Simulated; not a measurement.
# C2H4FNO: one molecule under many settings

How do the results and run time of C2H4FNO respond when the settings are drawn wide?

Program: an electronic-structure code, Gaussian basis. Level of theory: the settings change from run to run. These are calculated values, not measurements.

**1. The relaxed structure**

The geometry comes from an earlier relaxation with PBE0-D4 in a triple-zeta def2 set; it is a stationary point, not always the lowest conformer.

SMILES `O=CNCF`, 9 atoms, charge 0, spin multiplicity 1.

Atoms are counted from 1 here; the program's logs count them from 0.

Bond lengths: O1–C2 1.203 Å, C2–N3 1.365 Å, C2–H6 1.106 Å, N3–C4 1.414 Å, N3–H7 1.006 Å, C4–F5 1.384 Å, C4–H8 1.089 Å, C4–H9 1.091 Å. Angles: O1–C2–N3 125.0°, O1–C2–H6 123.0°, N3–C2–H6 112.0°, C2–N3–C4 122.5°, C2–N3–H7 117.8°, C4–N3–H7 118.9°, N3–C4–F5 111.2°, N3–C4–H8 108.5°, N3–C4–H9 110.4°, F5–C4–H8 108.1°, F5–C4–H9 107.0°, H8–C4–H9 111.6°.

As a file:

```csv
atom,x (Å),y (Å),z (Å)
O1,-1.5948,0.2194,1.1641
C2,-0.4614,0.6198,1.1166
N3,0.4756,0.2124,0.2109
C4,0.1667,-0.6527,-0.8639
F5,-0.1209,0.0603,-2.0143
H6,-0.0530,1.3563,1.8327
H7,1.3722,0.6690,0.2251
H8,-0.7144,-1.2350,-0.5966
H9,1.0186,-1.2958,-1.0917
```

**2. wB97M-V/pcseg-2**

This run has coordinates scaled by 1.12, finite nuclei.

in.yaml reads:

```yaml
crystal:
  periodic: [false, false, false]
  atoms:
    - {symbol: O, position_ang: [-1.786122, 0.245695, 1.303840]}
    - {symbol: C, position_ang: [-0.516779, 0.694169, 1.250572]}
    - {symbol: N, position_ang: [0.532639, 0.237831, 0.236235]}
    - {symbol: C, position_ang: [0.186744, -0.731005, -0.967565]}
    - {symbol: F, position_ang: [-0.135390, 0.067522, -2.255983]}
    - {symbol: H, position_ang: [-0.059408, 1.519107, 2.052671]}
    - {symbol: H, position_ang: [1.536911, 0.749287, 0.252076]}
    - {symbol: H, position_ang: [-0.800170, -1.383176, -0.668244]}
    - {symbol: H, position_ang: [1.140807, -1.451289, -1.222755]}
basis:
  gaussian: {orbitals: pcseg-2, nuclear_model: gaussian}
hamiltonian: {xc: {name: wB97M-V}}
output: {forces: true}
```

Command:

```console
dft run in.yaml --threads 2 --pin off --events-out ev --progress --plain --max-ram 4352MiB
```

Log, shortened:

```text
Functional definition: wB97M-V
  name "wB97M-V"
  cite "Mardirossian & Head-Gordon, J. Chem. Phys. 144, 214110 (2016) doi:10.1063/1.4952647"
  cite "Becke, J. Chem. Phys. 107, 8554 (1997) doi:10.1063/1.475007"
  cite "Vydrov & Van Voorhis, J. Chem. Phys. 133, 244103 (2010) doi:10.1063/1.3521275"
  # Of w^i u^j: cxij and so on, Table III.
[...]
  gx(w, u) = 1 - cx + cx01*u + cx10*w
  gss(w, u) = css00 + css04*u^4 + css10*w + css20*w^2 + css43*w^4*u^3
  gos(w, u) = cos00 + cos10*w + (cos20 + cos21*u)*w^2 + (cos60 + cos61*u)*w^6
[...]
      + integral(e_c_pw_mod_opposite_spin*gos(b97_w_opposite, b97_u_opposite)) + vv10(b, c)
989 factors; their error is unknown
249 factors; integrals over basis functions are off by at most 1.2e-5 eV
[...]
mean field -8390.67422229 eV, -308.3515902658 hartree, gradient 3.0e-5 eV, S^2 0.000000; 0 other end points of the search recorded, 0 dependent functions left out
[...]
reference -8390.67427398 eV, -308.3515921656 hartree; 20, 20 occupied and 186, 186 virtual orbitals, 989 factors
Total energy: -8390.67427398 eV, -308.3515921656 hartree
Atom 0 at    -1.786122     0.245695     1.303840 Å, force     8.266167     2.721539    -0.533973 eV/Å
Atom 1 at    -0.516779     0.694169     1.250572 Å, force    -3.455700    -1.923083    -0.811823 eV/Å
Atom 2 at     0.532639     0.237831     0.236235 Å, force    -0.879504     0.407007     0.034557 eV/Å
Atom 3 at     0.186744    -0.731005    -0.967565 Å, force    -0.118574     0.428550     0.486796 eV/Å
Atom 4 at    -0.135390     0.067522    -2.255983 Å, force     0.878219    -1.977455     3.402849 eV/Å
Atom 5 at    -0.059408     1.519107     2.052671 Å, force    -1.208939    -2.277637    -2.206761 eV/Å
Atom 6 at     1.536911     0.749287     0.252076 Å, force    -3.550464    -1.685798    -0.114282 eV/Å
Atom 7 at    -0.800170    -1.383176    -0.668244 Å, force     2.607998     2.063479    -0.867416 eV/Å
Atom 8 at     1.140807    -1.451289    -1.222755 Å, force    -2.539203     2.243398     0.610054 eV/Å
Dipole moment:     0.870786    -0.053346     0.237020 e Å
```

Wall time 9 s (2 threads of AMD EPYC 7B13, shared host); peak memory 0.53 GiB.

Largest force 8.719 eV/Å, dipole 4.34 D.

**3. SVWN5/def2-SVPD**

This run has multiplicity 3, restricted open-shell orbitals, high accuracy.

in.yaml reads:

```yaml
crystal:
  periodic: [false, false, false]
  atoms:
    - {symbol: O, position_ang: [-1.594752, 0.219370, 1.164143]}
    - {symbol: C, position_ang: [-0.461410, 0.619794, 1.116582]}
    - {symbol: N, position_ang: [0.475571, 0.212350, 0.210924]}
    - {symbol: C, position_ang: [0.166736, -0.652683, -0.863897]}
    - {symbol: F, position_ang: [-0.120884, 0.060288, -2.014270]}
    - {symbol: H, position_ang: [-0.053043, 1.356346, 1.832742]}
    - {symbol: H, position_ang: [1.372242, 0.669007, 0.225068]}
    - {symbol: H, position_ang: [-0.714438, -1.234978, -0.596647]}
    - {symbol: H, position_ang: [1.018578, -1.295793, -1.091746]}
basis:
  gaussian: {orbitals: def2-SVPD}
magnetization: {spin_polarized: false, initial_magnetization: 2}
hamiltonian: {xc: {name: SVWN5}}
accuracy: high
output: {forces: true}
```

Same command.

Log, shortened:

```text
Functional definition: SVWN5
  name "SVWN5"
  cite "Dirac, Proc. Camb. Phil. Soc. 26, 376 (1930) doi:10.1017/S0305004100016108"
  cite "Slater, Phys. Rev. 81, 385 (1951) doi:10.1103/PhysRev.81.385"
  cite "Vosko, Wilk & Nusair, Can. J. Phys. 58, 1200 (1980) doi:10.1139/p80-159"
[...]
2844 factors; integrals over basis functions are off by at most 3.2e-9 eV
[...]
mean field -8319.36251850 eV, -305.7309334886 hartree, gradient 1.3e-8 eV, S^2 2.000000; 7 other end points of the search recorded, 0 dependent functions left out
[...]
reference -8319.36252239 eV, -305.7309336313 hartree; 21, 19 occupied and 117, 119 virtual orbitals, 2844 factors
Total energy: -8319.36252239 eV, -305.7309336313 hartree
Atom 0 at    -1.594752     0.219370     1.164143 Å, force    -6.358855    -2.227406     0.111768 eV/Å
Atom 1 at    -0.461410     0.619794     1.116582 Å, force     5.460210     2.851646     1.004088 eV/Å
Atom 2 at     0.475571     0.212350     0.210924 Å, force     0.584752    -2.174412    -1.687491 eV/Å
Atom 3 at     0.166736    -0.652683    -0.863897 Å, force     0.370995     1.326341     1.041692 eV/Å
Atom 4 at    -0.120884     0.060288    -2.014270 Å, force    -0.305094     0.144856    -0.835992 eV/Å
Atom 5 at    -0.053043     1.356346     1.832742 Å, force    -0.272759     0.424049     0.427808 eV/Å
Atom 6 at     1.372242     0.669007     0.225068 Å, force     0.537809     0.348753    -0.057223 eV/Å
Atom 7 at    -0.714438    -1.234978    -0.596647 Å, force    -0.639639    -0.386984     0.167403 eV/Å
Atom 8 at     1.018578    -1.295793    -1.091746 Å, force     0.622581    -0.306844    -0.172055 eV/Å
Dipole moment:     0.585930    -0.067789     0.220600 e Å
```

Wall time 14 s (2 threads of AMD EPYC 7B13, shared host); peak memory 0.6 GiB.

Largest force 6.739 eV/Å, dipole 3.02 D.

**4. B3LYP/def2-TZVPP**

This run has a point charge of 0.50 e beside it, D4 dispersion, the search for lower states set to full.

Changes to in.yaml since step 3:

```diff
@@ -13,6 +13,4 @@
 basis:
-  gaussian: {orbitals: def2-SVPD}
-magnetization: {spin_polarized: false, initial_magnetization: 2}
-hamiltonian: {xc: {name: SVWN5}}
-accuracy: high
-output: {forces: true}
+  gaussian: {orbitals: def2-TZVPP, point_charges: [{charge: 0.50, position_ang: [5.268, -0.888, -0.510]}]}
+hamiltonian: {xc: {name: B3LYP}, dispersion: d4}
+scf: {lower_state_search: full}
```

Same command.

Log, shortened:

```text
Functional definition: B3LYP
  name "B3LYP"
  cite "Stephens, Devlin, Chabalowski & Frisch, J. Phys. Chem. 98, 11623 (1994) doi:10.1021/j100096a001"
  cite "Becke, Phys. Rev. A 38, 3098 (1988) doi:10.1103/PhysRevA.38.3098"
  cite "Lee, Yang & Parr, Phys. Rev. B 37, 785 (1988) doi:10.1103/PhysRevB.37.785"
  cite "Vosko, Wilk & Nusair, Can. J. Phys. 58, 1200 (1980) doi:10.1139/p80-159"
[...]
1058 factors; their error is unknown
[...]
mean field -8396.70144338 eV, -308.5730865556 hartree, gradient 2.0e-5 eV, S^2 0.000000; 0 other end points of the search recorded, 0 dependent functions left out
reference -8396.70167218 eV, -308.5730949638 hartree; 20, 20 occupied and 191, 191 virtual orbitals, 1058 factors
Total energy: -8396.91975720 eV, -308.5811094406 hartree
```

Wall time 3 s (2 threads of AMD EPYC 7B13, shared host).

**5. B2PLYP/x2c-TZVPPall**

This run has atoms shaken by 0.08 Å, high accuracy, the search for lower states set to light.

in.yaml reads:

```yaml
crystal:
  periodic: [false, false, false]
  atoms:
    - {symbol: O, position_ang: [-1.580878, 0.125224, 1.307813]}
    - {symbol: C, position_ang: [-0.536999, 0.776460, 1.146667]}
    - {symbol: N, position_ang: [0.460861, 0.372743, 0.156155]}
    - {symbol: C, position_ang: [0.225944, -0.616229, -0.796529]}
    - {symbol: F, position_ang: [-0.181855, 0.111613, -2.021980]}
    - {symbol: H, position_ang: [-0.088465, 1.370122, 1.827533]}
    - {symbol: H, position_ang: [1.431626, 0.627926, 0.200546]}
    - {symbol: H, position_ang: [-0.782560, -1.214803, -0.494114]}
    - {symbol: H, position_ang: [0.916059, -1.413188, -1.131238]}
basis:
  gaussian: {orbitals: x2c-TZVPPall}
hamiltonian: {xc: {name: B2PLYP}}
accuracy: high
scf: {lower_state_search: light}
```

Same command.

Log, shortened:

```text
Functional definition: B2PLYP
  name "B2PLYP"
  cite "Grimme, J. Chem. Phys. 124, 034108 (2006) doi:10.1063/1.2148954"
  cite "Becke, Phys. Rev. A 38, 3098 (1988) doi:10.1103/PhysRevA.38.3098"
  cite "Lee, Yang & Parr, Phys. Rev. B 37, 785 (1988) doi:10.1103/PhysRevB.37.785"
[...]
3757 factors; integrals over basis functions are off by at most 6.7e-9 eV
[...]
mean field -8386.11996132 eV, -308.1842242621 hartree, gradient 3.1e-8 eV, S^2 0.000000; 0 other end points of the search recorded, 0 dependent functions left out
5 core orbitals not correlated: weight in the atoms' cores, before any rotation towards them, 1.000 or more for the frozen orbitals, at most 0.000 for the correlated occupied ones
reference -8386.11998571 eV, -308.1842251586 hartree; 15, 15 occupied and 191, 191 virtual orbitals, 3757 factors
second order -33.87212962 eV of doubles, -0.00000000 eV of singles
Total energy: -8395.26546071 eV, -308.5203151657 hartree
Relativity: scalar
```

Wall time 20 s (2 threads of AMD EPYC 7B13, shared host); peak memory 1.2 GiB.

**6. PBE/6-31G**

in.yaml reads:

```yaml
crystal:
  periodic: [false, false, false]
  atoms:
    - {symbol: O, position_ang: [-1.594752, 0.219370, 1.164143]}
    - {symbol: C, position_ang: [-0.461410, 0.619794, 1.116582]}
    - {symbol: N, position_ang: [0.475571, 0.212350, 0.210924]}
    - {symbol: C, position_ang: [0.166736, -0.652683, -0.863897]}
    - {symbol: F, position_ang: [-0.120884, 0.060288, -2.014270]}
    - {symbol: H, position_ang: [-0.053043, 1.356346, 1.832742]}
    - {symbol: H, position_ang: [1.372242, 0.669007, 0.225068]}
    - {symbol: H, position_ang: [-0.714438, -1.234978, -0.596647]}
    - {symbol: H, position_ang: [1.018578, -1.295793, -1.091746]}
basis:
  gaussian: {orbitals: 6-31G}
hamiltonian: {xc: {name: PBE}}
output: {forces: true}
```

Launched as before.

Log, shortened:

```text
Functional definition: PBE
  name "PBE"
  cite "Perdew, Burke & Ernzerhof, Phys. Rev. Lett. 77, 3865 (1996) doi:10.1103/PhysRevLett.77.3865"
  parent pbe
[...]
664 factors; integrals over basis functions are off by at most 2.4e-4 eV
[...]
mean field -8381.42901789 eV, -308.0118352707 hartree, gradient 2.3e-5 eV, S^2 0.000000; 0 other end points of the search recorded, 0 dependent functions left out
[...]
reference -8381.42903626 eV, -308.0118359459 hartree; 20, 20 occupied and 33, 33 virtual orbitals, 664 factors
Total energy: -8381.42903626 eV, -308.0118359459 hartree
Atom 0 at    -1.594752     0.219370     1.164143 Å, force    -3.597730    -1.248323     0.195347 eV/Å
Atom 1 at    -0.461410     0.619794     1.116582 Å, force     2.545279     1.386766     0.501201 eV/Å
Atom 2 at     0.475571     0.212350     0.210924 Å, force     0.579526    -0.080598     0.009245 eV/Å
Atom 3 at     0.166736    -0.652683    -0.863897 Å, force     0.312714    -1.091946     0.895919 eV/Å
Atom 4 at    -0.120884     0.060288    -2.014270 Å, force    -0.520977     1.181523    -2.046552 eV/Å
Atom 5 at    -0.053043     1.356346     1.832742 Å, force     0.135615     0.201638     0.173782 eV/Å
Atom 6 at     1.372242     0.669007     0.225068 Å, force     0.514529     0.214185     0.000405 eV/Å
Atom 7 at    -0.714438    -1.234978    -0.596647 Å, force    -0.238308    -0.260891     0.206412 eV/Å
Atom 8 at     1.018578    -1.295793    -1.091746 Å, force     0.269352    -0.302353     0.064241 eV/Å
Dipole moment:     0.776528    -0.031234     0.111886 e Å
```

It took 0.9 s on 2 threads of AMD EPYC 7B13, shared host.

Largest force 3.813 eV/Å, dipole 3.77 D.

(Part 1 of 2 ends here.)
